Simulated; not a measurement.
With PBEsol in a plane-wave PAW code, Tl in the hcp (Mg type) structure (P6_3/mmc) relaxes to a = 3.460 Å, c = 5.514 Å. Tl has 12 nearest neighbours from 3.40 Å (anticuboctahedral).

Electronic character: metallic (no gap).

Measured, for comparison: V (Å³/atom) 27.99 [static lattice; 0 K; as given in K. Lejaeghere, V. Van Speybroeck, G. Van Oost et al., Critical reviews in solid state and materials sciences (2013), arXiv:1204.2733] against 28.58. The calculation is for a static lattice.

Symmetry was held in the PBEsol relaxation. Axis ratios of metals converge slowly with the k-mesh, so a and c are less sure than the volume. Scalar-relativistic: spin–orbit coupling is off unless named, which matters more the heavier the elements.

Potentials: the later of the program's two PAW sets.
